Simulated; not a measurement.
**CH (quartet): PBE, BLYP, r2SCAN, B97M-V, PBE0, B3LYP over vertical spin and charge gaps, def2-QZVPP**

How well do these functionals follow the top wave-function level for CH (quartet) over vertical spin and charge gaps?

The runs use an electronic-structure code, Gaussian basis; def2-QZVPP, all electrons in the functionals.

Plan: PBE, BLYP, r2SCAN, B97M-V, PBE0, B3LYP, at charge 0, quartet; charge 0, doublet; charge 0, sextet; charge 1, triplet; charge 1, quintet.

### 1 The system

The geometry is a PBE0/def2-TZVP stationary point (not a proven minimum).

2 atoms, charge 0, spin multiplicity 4.

Atoms are counted from 1 here; the program's logs count them from 0.

Bond lengths: C1–H2 1.089 Å.

As a file:

```xyz
2
CH
C     0.0000    0.0000    0.0000
H     0.0000    0.0000    1.0894
```

No dispersion term is added; B97M-V holds VV10 nonlocal correlation. B3LYP takes the VWN-RPA correlation.

The geometry shown and the zero of energy belong to the point charge 0, quartet. The yardstick, UCCSD(T), and other wave-function levels (R restricted, U unrestricted, valence and pair active spaces) come from earlier runs.

### 2 PBE, charge 0, quartet

Input file in.yaml:

```yaml
crystal:
  periodic: [false, false, false]
  atoms:
    - {symbol: C, position_ang: [0.000000, 0.000000, 0.000000]}
    - {symbol: H, position_ang: [0.000000, 0.000000, 1.089400]}
basis:
  gaussian: {orbitals: "def2-QZVPP.json"}
magnetization: {spin_polarized: true, initial_magnetization: 3}
hamiltonian: {xc: {name: PBE}}
output: {orbitals: {seedname: orbitals}}
```

On the command line:

```
$ dft run in.yaml --threads 1 --pin off --events-out ev --progress --plain --max-ram 2393MiB
```

Log:

```text
Functional definition: PBE
  name "PBE"
  cite "Perdew, Burke & Ernzerhof, Phys. Rev. Lett. 77, 3865 (1996) doi:10.1103/PhysRevLett.77.3865"
  parent pbe
  parameter kappa = 0.804
  parameter beta = 0.06672455060314922
  exchange = pbe_x(kappa = kappa, mu = beta*pi^2/3)
  correlation = pbe_c(beta = beta)
233 factors; their error is unknown
mean field evaluation 1: about -1043.9695 eV, gradient 1.5e1 eV
mean field evaluation 2: about -1043.9808 eV, gradient 1.4e1 eV
mean field evaluation 4: about -1045.1978 eV, gradient 5.2e-1 eV
mean field evaluation 8: about -1045.1974 eV, gradient 1.2e-3 eV
mean field -1045.19737053 eV, -38.4102949066 hartree, gradient 1.9e-5 eV, S^2 3.751546; 0 other end points of the search recorded, 0 dependent functions left out
reference -1045.19740560 eV, -38.4102961956 hartree; 5, 2 occupied and 82, 85 virtual orbitals, 233 factors
Total energy: -1045.19740560 eV, -38.4102961956 hartree
```

Run time: 0.57 s. Hardware: 1 thread of Arm Neoverse V1, shared host.

From the report: ⟨S²⟩ of the determinant 3.752 (pure quartet: 3.75).

### 3 PBE, charge 0, doublet

in.yaml, as its differences from that of step 2:

```diff
@@ -7,3 +7,3 @@
   gaussian: {orbitals: "def2-QZVPP.json"}
-magnetization: {spin_polarized: true, initial_magnetization: 3}
+magnetization: {spin_polarized: true, initial_magnetization: 1}
 hamiltonian: {xc: {name: PBE}}
```

Same command.

Log, cut to the lines that bear on the results:

```text
Functional definition: PBE
  name "PBE"
  cite "Perdew, Burke & Ernzerhof, Phys. Rev. Lett. 77, 3865 (1996) doi:10.1103/PhysRevLett.77.3865"
  parent pbe
[...]
233 factors; their error is unknown
[...]
mean field -1045.79588259 eV, -38.4322898192 hartree, gradient 1.1e-5 eV, S^2 0.871877; 7 other end points of the search recorded, 0 dependent functions left out
reference -1045.79591399 eV, -38.4322909732 hartree; 4, 3 occupied and 83, 84 virtual orbitals, 233 factors
Total energy: -1045.79591399 eV, -38.4322909732 hartree
```

Run time: 2.1 s. Hardware: 1 thread of Arm Neoverse V1, shared host.

From the report: ⟨S²⟩ of the determinant 0.872 (pure doublet: 0.75).

From charge 0, quartet: -13.8 kcal/mol.

### 4 PBE, charge 0, sextet

in.yaml, as its differences from that of step 3:

```diff
@@ -7,3 +7,3 @@
   gaussian: {orbitals: "def2-QZVPP.json"}
-magnetization: {spin_polarized: true, initial_magnetization: 1}
+magnetization: {spin_polarized: true, initial_magnetization: 5}
 hamiltonian: {xc: {name: PBE}}
```

Launched as before.

Log, cut to the lines that bear on the results:

```text
Functional definition: PBE
  name "PBE"
  cite "Perdew, Burke & Ernzerhof, Phys. Rev. Lett. 77, 3865 (1996) doi:10.1103/PhysRevLett.77.3865"
  parent pbe
[...]
233 factors; their error is unknown
[...]
mean field -1031.27067871 eV, -37.8984984224 hartree, gradient 3.5e-6 eV, S^2 8.750007; 0 other end points of the search recorded, 0 dependent functions left out
reference -1031.27070760 eV, -37.8984994837 hartree; 6, 1 occupied and 81, 86 virtual orbitals, 233 factors
Total energy: -1031.27070760 eV, -37.8984994837 hartree
```

It took 0.69 s on 1 thread of Arm Neoverse V1, shared host.

From the report: ⟨S²⟩ of the determinant 8.750 (pure sextet: 8.75).

From charge 0, quartet: +321.2 kcal/mol.

### 5 PBE, charge 1, triplet

in.yaml, as its differences from that of step 4:

```diff
@@ -7,3 +7,4 @@
   gaussian: {orbitals: "def2-QZVPP.json"}
-magnetization: {spin_polarized: true, initial_magnetization: 5}
+total_charge: 1
+magnetization: {spin_polarized: true, initial_magnetization: 2}
 hamiltonian: {xc: {name: PBE}}
```

The command is unchanged.

Log, cut to the lines that bear on the results:

```text
Functional definition: PBE
  name "PBE"
  cite "Perdew, Burke & Ernzerhof, Phys. Rev. Lett. 77, 3865 (1996) doi:10.1103/PhysRevLett.77.3865"
  parent pbe
[...]
233 factors; their error is unknown
[...]
mean field -1033.99434453 eV, -37.9985912950 hartree, gradient 1.6e-5 eV, S^2 2.001138; 1 other end points of the search recorded, 0 dependent functions left out
reference -1033.99437415 eV, -37.9985923834 hartree; 4, 2 occupied and 83, 85 virtual orbitals, 233 factors
Total energy: -1033.99437415 eV, -37.9985923834 hartree
```

Wall time 0.75 s (1 thread of Arm Neoverse V1, shared host).

From the report: ⟨S²⟩ of the determinant 2.001 (pure triplet: 2.00).

From charge 0, quartet: +258.3 kcal/mol.

### 6 PBE, charge 1, quintet

in.yaml, as its differences from that of step 5:

```diff
@@ -8,3 +8,3 @@
 total_charge: 1
-magnetization: {spin_polarized: true, initial_magnetization: 2}
+magnetization: {spin_polarized: true, initial_magnetization: 4}
 hamiltonian: {xc: {name: PBE}}
```

Launched as before.

Log, cut to the lines that bear on the results:

```text
Functional definition: PBE
  name "PBE"
  cite "Perdew, Burke & Ernzerhof, Phys. Rev. Lett. 77, 3865 (1996) doi:10.1103/PhysRevLett.77.3865"
  parent pbe
[...]
233 factors; their error is unknown
[...]
mean field -1026.37533572 eV, -37.7185978853 hartree, gradient 1.5e-5 eV, S^2 6.000007; 0 other end points of the search recorded, 0 dependent functions left out
reference -1026.37537168 eV, -37.7185992070 hartree; 5, 1 occupied and 82, 86 virtual orbitals, 233 factors
Total energy: -1026.37537168 eV, -37.7185992070 hartree
```

It took 0.63 s on 1 thread of Arm Neoverse V1, shared host.

From the report: ⟨S²⟩ of the determinant 6.000 (pure quintet: 6.00).

From charge 0, quartet: +434.0 kcal/mol.

### 7 BLYP, charge 0, quartet

Input file in.yaml:

```yaml
crystal:
  periodic: [false, false, false]
  atoms:
    - {symbol: C, position_ang: [0.000000, 0.000000, 0.000000]}
    - {symbol: H, position_ang: [0.000000, 0.000000, 1.089400]}
basis:
  gaussian: {orbitals: "def2-QZVPP.json"}
magnetization: {spin_polarized: true, initial_magnetization: 3}
hamiltonian: {xc: {name: BLYP}}
```

Same command.

Log, cut to the lines that bear on the results:

```text
Functional definition: BLYP
  name "BLYP"
  cite "Becke, Phys. Rev. A 38, 3098 (1988) doi:10.1103/PhysRevA.38.3098"
  cite "Lee, Yang & Parr, Phys. Rev. B 37, 785 (1988) doi:10.1103/PhysRevB.37.785"
[...]
233 factors; their error is unknown
[...]
mean field -1046.18707668 eV, -38.4466659370 hartree, gradient 1.8e-5 eV, S^2 3.751557; 0 other end points of the search recorded, 0 dependent functions left out
reference -1046.18731299 eV, -38.4466746211 hartree; 5, 2 occupied and 82, 85 virtual orbitals, 233 factors
Total energy: -1046.18731299 eV, -38.4466746211 hartree
```

Run time: 0.57 s. Hardware: 1 thread of Arm Neoverse V1, shared host.

From the report: ⟨S²⟩ of the determinant 3.752 (pure quartet: 3.75).

### 8 BLYP, charge 0, doublet

in.yaml, as its differences from that of step 7:

```diff
@@ -7,3 +7,3 @@
   gaussian: {orbitals: "def2-QZVPP.json"}
-magnetization: {spin_polarized: true, initial_magnetization: 3}
+magnetization: {spin_polarized: true, initial_magnetization: 1}
 hamiltonian: {xc: {name: BLYP}}
```

Launched as before.

Log, cut to the lines that bear on the results:

```text
Functional definition: BLYP
  name "BLYP"
  cite "Becke, Phys. Rev. A 38, 3098 (1988) doi:10.1103/PhysRevA.38.3098"
  cite "Lee, Yang & Parr, Phys. Rev. B 37, 785 (1988) doi:10.1103/PhysRevB.37.785"
[...]
233 factors; their error is unknown
[...]
mean field -1047.15863315 eV, -38.4823699787 hartree, gradient 1.6e-6 eV, S^2 0.752643; 2 other end points of the search recorded, 0 dependent functions left out
reference -1047.15886112 eV, -38.4823783563 hartree; 4, 3 occupied and 83, 84 virtual orbitals, 233 factors
Total energy: -1047.15886112 eV, -38.4823783563 hartree
```

Wall time 1.4 s (1 thread of Arm Neoverse V1, shared host).

From the report: ⟨S²⟩ of the determinant 0.753 (pure doublet: 0.75).

From charge 0, quartet: -22.4 kcal/mol.

### 9 BLYP, charge 0, sextet

in.yaml, as its differences from that of step 8:

```diff
@@ -7,3 +7,3 @@
   gaussian: {orbitals: "def2-QZVPP.json"}
-magnetization: {spin_polarized: true, initial_magnetization: 1}
+magnetization: {spin_polarized: true, initial_magnetization: 5}
 hamiltonian: {xc: {name: BLYP}}
```

Launched as before.

Log, cut to the lines that bear on the results:

```text
Functional definition: BLYP
  name "BLYP"
  cite "Becke, Phys. Rev. A 38, 3098 (1988) doi:10.1103/PhysRevA.38.3098"
  cite "Lee, Yang & Parr, Phys. Rev. B 37, 785 (1988) doi:10.1103/PhysRevB.37.785"
[...]
233 factors; their error is unknown
[...]
mean field -1031.68895073 eV, -37.9138696355 hartree, gradient 2.5e-5 eV, S^2 8.750004; 0 other end points of the search recorded, 0 dependent functions left out
reference -1031.68920686 eV, -37.9138790481 hartree; 6, 1 occupied and 81, 86 virtual orbitals, 233 factors
Total energy: -1031.68920686 eV, -37.9138790481 hartree
```

Run time: 0.6 s. Hardware: 1 thread of Arm Neoverse V1, shared host.

From the report: ⟨S²⟩ of the determinant 8.750 (pure sextet: 8.75).

From charge 0, quartet: +334.3 kcal/mol.

### 10 BLYP, charge 1, triplet

in.yaml, as its differences from that of step 9:

```diff
@@ -7,3 +7,4 @@
   gaussian: {orbitals: "def2-QZVPP.json"}
-magnetization: {spin_polarized: true, initial_magnetization: 5}
+total_charge: 1
+magnetization: {spin_polarized: true, initial_magnetization: 2}
 hamiltonian: {xc: {name: BLYP}}
```

Same command.

Log, cut to the lines that bear on the results:

```text
Functional definition: BLYP
  name "BLYP"
  cite "Becke, Phys. Rev. A 38, 3098 (1988) doi:10.1103/PhysRevA.38.3098"
  cite "Lee, Yang & Parr, Phys. Rev. B 37, 785 (1988) doi:10.1103/PhysRevB.37.785"
[...]
233 factors; their error is unknown
[...]
mean field -1035.30077103 eV, -38.0466015834 hartree, gradient 1.2e-5 eV, S^2 2.001271; 1 other end points of the search recorded, 0 dependent functions left out
reference -1035.30096435 eV, -38.0466086876 hartree; 4, 2 occupied and 83, 85 virtual orbitals, 233 factors
Total energy: -1035.30096435 eV, -38.0466086876 hartree
```

It took 0.87 s on 1 thread of Arm Neoverse V1, shared host.

From the report: ⟨S²⟩ of the determinant 2.001 (pure triplet: 2.00).

From charge 0, quartet: +251.0 kcal/mol.

### 11 BLYP, charge 1, quintet

in.yaml, as its differences from that of step 10:

```diff
@@ -8,3 +8,3 @@
 total_charge: 1
-magnetization: {spin_polarized: true, initial_magnetization: 2}
+magnetization: {spin_polarized: true, initial_magnetization: 4}
 hamiltonian: {xc: {name: BLYP}}
```

Same command.

Log, cut to the lines that bear on the results:

```text
Functional definition: BLYP
  name "BLYP"
  cite "Becke, Phys. Rev. A 38, 3098 (1988) doi:10.1103/PhysRevA.38.3098"
  cite "Lee, Yang & Parr, Phys. Rev. B 37, 785 (1988) doi:10.1103/PhysRevB.37.785"
[...]
233 factors; their error is unknown
[...]
mean field -1027.02896680 eV, -37.7426183848 hartree, gradient 1.9e-5 eV, S^2 6.000005; 0 other end points of the search recorded, 0 dependent functions left out
reference -1027.02920951 eV, -37.7426273041 hartree; 5, 1 occupied and 82, 86 virtual orbitals, 233 factors
Total energy: -1027.02920951 eV, -37.7426273041 hartree
```

Run time: 0.63 s. Hardware: 1 thread of Arm Neoverse V1, shared host.

From the report: ⟨S²⟩ of the determinant 6.000 (pure quintet: 6.00).

From charge 0, quartet: +441.8 kcal/mol.

### 12 r2SCAN, charge 0, quartet

Input file in.yaml:

```yaml
crystal:
  periodic: [false, false, false]
  atoms:
    - {symbol: C, position_ang: [0.000000, 0.000000, 0.000000]}
    - {symbol: H, position_ang: [0.000000, 0.000000, 1.089400]}
basis:
  gaussian: {orbitals: "def2-QZVPP.json"}
magnetization: {spin_polarized: true, initial_magnetization: 3}
hamiltonian: {xc: {name: r2SCAN}}
```

The command is unchanged.

Log, cut to the lines that bear on the results:

```text
Functional definition: r2SCAN
  name "r2SCAN"
  cite "Furness, Kaplan, Ning, Perdew & Sun, J. Phys. Chem. Lett. 11, 8208 (2020) doi:10.1021/acs.jpclett.0c02405"
  cite "Furness, Kaplan, Ning, Perdew & Sun, J. Phys. Chem. Lett. 11, 9248 (2020) doi:10.1021/acs.jpclett.0c03077"
  parent r2scan
[...]
233 factors; their error is unknown
[...]
mean field -1046.41394523 eV, -38.4550032025 hartree, gradient 6.2e-5 eV, S^2 3.752843; 0 other end points of the search recorded, 0 dependent functions left out
reference -1046.41395777 eV, -38.4550036633 hartree; 5, 2 occupied and 82, 85 virtual orbitals, 233 factors
Total energy: -1046.41395777 eV, -38.4550036633 hartree
```

It took 1.2 s on 1 thread of Arm Neoverse V1, shared host.

From the report: ⟨S²⟩ of the determinant 3.753 (pure quartet: 3.75).

### 13 r2SCAN, charge 0, doublet

in.yaml, as its differences from that of step 12:

```diff
@@ -7,3 +7,3 @@
   gaussian: {orbitals: "def2-QZVPP.json"}
-magnetization: {spin_polarized: true, initial_magnetization: 3}
+magnetization: {spin_polarized: true, initial_magnetization: 1}
 hamiltonian: {xc: {name: r2SCAN}}
```

Launched as before.

Log, cut to the lines that bear on the results:

```text
Functional definition: r2SCAN
  name "r2SCAN"
  cite "Furness, Kaplan, Ning, Perdew & Sun, J. Phys. Chem. Lett. 11, 8208 (2020) doi:10.1021/acs.jpclett.0c02405"
  cite "Furness, Kaplan, Ning, Perdew & Sun, J. Phys. Chem. Lett. 11, 9248 (2020) doi:10.1021/acs.jpclett.0c03077"
  parent r2scan
[...]
233 factors; their error is unknown
[...]
mean field -1046.73330569 eV, -38.4667394830 hartree, gradient 4.1e-5 eV, S^2 1.089419; 4 other end points of the search recorded, 0 dependent functions left out
reference -1046.73331776 eV, -38.4667399264 hartree; 4, 3 occupied and 83, 84 virtual orbitals, 233 factors
Total energy: -1046.73331776 eV, -38.4667399264 hartree
```

It took 4 s on 1 thread of Arm Neoverse V1, shared host.

From the report: ⟨S²⟩ of the determinant 1.089 (pure doublet: 0.75).

From charge 0, quartet: -7.4 kcal/mol.

### 14 r2SCAN, charge 0, sextet

in.yaml, as its differences from that of step 13:

```diff
@@ -7,3 +7,3 @@
   gaussian: {orbitals: "def2-QZVPP.json"}
-magnetization: {spin_polarized: true, initial_magnetization: 1}
+magnetization: {spin_polarized: true, initial_magnetization: 5}
 hamiltonian: {xc: {name: r2SCAN}}
```

Same command.

Log, cut to the lines that bear on the results:

```text
Functional definition: r2SCAN
  name "r2SCAN"
  cite "Furness, Kaplan, Ning, Perdew & Sun, J. Phys. Chem. Lett. 11, 8208 (2020) doi:10.1021/acs.jpclett.0c02405"
  cite "Furness, Kaplan, Ning, Perdew & Sun, J. Phys. Chem. Lett. 11, 9248 (2020) doi:10.1021/acs.jpclett.0c03077"
  parent r2scan
[...]
233 factors; their error is unknown
[...]
mean field -1032.71104463 eV, -37.9514308936 hartree, gradient 5.0e-5 eV, S^2 8.750014; 0 other end points of the search recorded, 0 dependent functions left out
reference -1032.71105358 eV, -37.9514312224 hartree; 6, 1 occupied and 81, 86 virtual orbitals, 233 factors
Total energy: -1032.71105358 eV, -37.9514312224 hartree
```

Run time: 1.2 s. Hardware: 1 thread of Arm Neoverse V1, shared host.

From the report: ⟨S²⟩ of the determinant 8.750 (pure sextet: 8.75).

From charge 0, quartet: +316.0 kcal/mol.

### 15 r2SCAN, charge 1, triplet

in.yaml, as its differences from that of step 14:

```diff
@@ -7,3 +7,4 @@
   gaussian: {orbitals: "def2-QZVPP.json"}
-magnetization: {spin_polarized: true, initial_magnetization: 5}
+total_charge: 1
+magnetization: {spin_polarized: true, initial_magnetization: 2}
 hamiltonian: {xc: {name: r2SCAN}}
```

Launched as before.

Log, cut to the lines that bear on the results:

```text
Functional definition: r2SCAN
  name "r2SCAN"
  cite "Furness, Kaplan, Ning, Perdew & Sun, J. Phys. Chem. Lett. 11, 8208 (2020) doi:10.1021/acs.jpclett.0c02405"
  cite "Furness, Kaplan, Ning, Perdew & Sun, J. Phys. Chem. Lett. 11, 9248 (2020) doi:10.1021/acs.jpclett.0c03077"
  parent r2scan
[...]
233 factors; their error is unknown
[...]
mean field -1035.14077513 eV, -38.0407218426 hartree, gradient 2.2e-5 eV, S^2 2.002438; 1 other end points of the search recorded, 0 dependent functions left out
reference -1035.14078346 eV, -38.0407221485 hartree; 4, 2 occupied and 83, 85 virtual orbitals, 233 factors
Total energy: -1035.14078346 eV, -38.0407221485 hartree
```

Wall time 1.6 s (1 thread of Arm Neoverse V1, shared host).

From the report: ⟨S²⟩ of the determinant 2.002 (pure triplet: 2.00).

From charge 0, quartet: +260.0 kcal/mol.

### 16 r2SCAN, charge 1, quintet

in.yaml, as its differences from that of step 15:

```diff
@@ -8,3 +8,3 @@
 total_charge: 1
-magnetization: {spin_polarized: true, initial_magnetization: 2}
+magnetization: {spin_polarized: true, initial_magnetization: 4}
 hamiltonian: {xc: {name: r2SCAN}}
```

Launched as before.

Log, cut to the lines that bear on the results:

```text
Functional definition: r2SCAN
  name "r2SCAN"
  cite "Furness, Kaplan, Ning, Perdew & Sun, J. Phys. Chem. Lett. 11, 8208 (2020) doi:10.1021/acs.jpclett.0c02405"
  cite "Furness, Kaplan, Ning, Perdew & Sun, J. Phys. Chem. Lett. 11, 9248 (2020) doi:10.1021/acs.jpclett.0c03077"
  parent r2scan
[...]
233 factors; their error is unknown
[...]
mean field -1027.89126391 eV, -37.7743072191 hartree, gradient 4.7e-5 eV, S^2 6.000015; 0 other end points of the search recorded, 0 dependent functions left out
reference -1027.89127393 eV, -37.7743075871 hartree; 5, 1 occupied and 82, 86 virtual orbitals, 233 factors
Total energy: -1027.89127393 eV, -37.7743075871 hartree
```

It took 1.1 s on 1 thread of Arm Neoverse V1, shared host.

From the report: ⟨S²⟩ of the determinant 6.000 (pure quintet: 6.00).

From charge 0, quartet: +427.1 kcal/mol.

### 17 B97M-V, charge 0, quartet

Input file in.yaml:

```yaml
crystal:
  periodic: [false, false, false]
  atoms:
    - {symbol: C, position_ang: [0.000000, 0.000000, 0.000000]}
    - {symbol: H, position_ang: [0.000000, 0.000000, 1.089400]}
basis:
  gaussian: {orbitals: "def2-QZVPP.json"}
magnetization: {spin_polarized: true, initial_magnetization: 3}
hamiltonian: {xc: {name: B97M-V}}
```

Same command.

Log, cut to the lines that bear on the results:

```text
Functional definition: B97M-V
  name "B97M-V"
  cite "Mardirossian & Head-Gordon, J. Chem. Phys. 142, 074111 (2015) doi:10.1063/1.4907719"
  cite "Becke, J. Chem. Phys. 107, 8554 (1997) doi:10.1063/1.475007"
  cite "Vydrov & Van Voorhis, J. Chem. Phys. 133, 244103 (2010) doi:10.1063/1.3521275"
  # Of w^i u^j: cxij and so on, Table III.
[...]
  gx(w, u) = cx00 + cx01*u + cx02*u^2 + (cx10 + cx11*u)*w
[...]
  gos(w, u) = cos00 + cos01*u + cos03*u^3 + cos10*w + cos32*w^3*u^2
[...]
      + integral(e_c_pw_mod_opposite_spin*gos(b97_w_opposite, b97_u_opposite)) + vv10(b, c)
233 factors; their error is unknown
[...]
mean field -1046.76866926 eV, -38.4680390701 hartree, gradient 5.7e-6 eV, S^2 3.754148; 0 other end points of the search recorded, 0 dependent functions left out
reference -1046.76871748 eV, -38.4680408420 hartree; 5, 2 occupied and 82, 85 virtual orbitals, 233 factors
Total energy: -1046.76871748 eV, -38.4680408420 hartree
```

Run time: 2 s. Hardware: 1 thread of Arm Neoverse V1, shared host.

From the report: ⟨S²⟩ of the determinant 3.754 (pure quartet: 3.75).

### 18 B97M-V, charge 0, doublet

in.yaml, as its differences from that of step 17:

```diff
@@ -7,3 +7,3 @@
   gaussian: {orbitals: "def2-QZVPP.json"}
-magnetization: {spin_polarized: true, initial_magnetization: 3}
+magnetization: {spin_polarized: true, initial_magnetization: 1}
 hamiltonian: {xc: {name: B97M-V}}
```

Same command.

Log, cut to the lines that bear on the results:

```text
Functional definition: B97M-V
  name "B97M-V"
  cite "Mardirossian & Head-Gordon, J. Chem. Phys. 142, 074111 (2015) doi:10.1063/1.4907719"
  cite "Becke, J. Chem. Phys. 107, 8554 (1997) doi:10.1063/1.475007"
  cite "Vydrov & Van Voorhis, J. Chem. Phys. 133, 244103 (2010) doi:10.1063/1.3521275"
  # Of w^i u^j: cxij and so on, Table III.
[...]
  gx(w, u) = cx00 + cx01*u + cx02*u^2 + (cx10 + cx11*u)*w
[...]
  gos(w, u) = cos00 + cos01*u + cos03*u^3 + cos10*w + cos32*w^3*u^2
[...]
      + integral(e_c_pw_mod_opposite_spin*gos(b97_w_opposite, b97_u_opposite)) + vv10(b, c)
233 factors; their error is unknown
[...]
mean field -1047.47143226 eV, -38.4938651340 hartree, gradient 6.2e-6 eV, S^2 0.754148; 3 other end points of the search recorded, 0 dependent functions left out
reference -1047.47147731 eV, -38.4938667893 hartree; 4, 3 occupied and 83, 84 virtual orbitals, 233 factors
Total energy: -1047.47147731 eV, -38.4938667893 hartree
```

It took 6.5 s on 1 thread of Arm Neoverse V1, shared host.

From the report: ⟨S²⟩ of the determinant 0.754 (pure doublet: 0.75).

From charge 0, quartet: -16.2 kcal/mol.

(Continued in part 2 of 2.)
